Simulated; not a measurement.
Cr: computed property card

Cr:
```yaml
crystal:
  lattice:
    - [2.86579, 0.00000, 0.00000]
    - [0.00000, 2.86579, 0.00000]
    - [0.00000, 0.00000, 2.86579]
  atoms:
    - { symbol: Cr, position: [0.00000, 0.00000, 0.00000] }
    - { symbol: Cr, position: [0.50000, 0.50000, 0.50000] }
```
The run is spin-polarised; directions of the spins, atom by atom: ↑ ↓.

Space group Im-3m (No. 229), bcc (W type); conventional cell a = b = c = 2.866 Å, α = β = γ = 90.00°.

Method: PBE (plane waves, PAW). Geometry: relaxed at this level of theory. Other levels are named where they apply.

Cell and energy:

Volume per atom: 11.77 Å³
Density: 7.34 g/cm³

Electronic structure:

Electronic character: metallic (no gap)
Density of states at the Fermi level: 0.31 states/eV per atom (mean over ±0.08 eV)

Magnetism:

* **Magnetic order**: antiferromagnetic
* **Net moment**: 0.00 μB per atom

Measured values beside these (the calculation is for a static lattice, so differences also hold thermal and zero-point effects unless the basis says static lattice):

| quantity | measured | PBE | basis and source |
|---|---|---|---|
| a (Å) | 2.877 | 2.866 | static lattice; 0 K; corrected for temperature and zero-point phonon effects; as given in H. Levämäki, M. P. J. Punkkinen, K. Kokko et al., Physical Review B (2014), arXiv:1402.3671 |

The cell was relaxed with PBE under the symmetry of its start, as lowered by the spin order. Magnetic state: antiferromagnetic, chosen from 3 collinear starts compared on coarse meshes (ties went to the first, and starts can fall back to one state), not a proven ground state. Textbook magnetic order: a spin-density-wave antiferromagnet. Point labels and valley counts follow the cell and symmetry of the run, lower than the named group.

Potentials: the earlier of the program's two PAW sets.
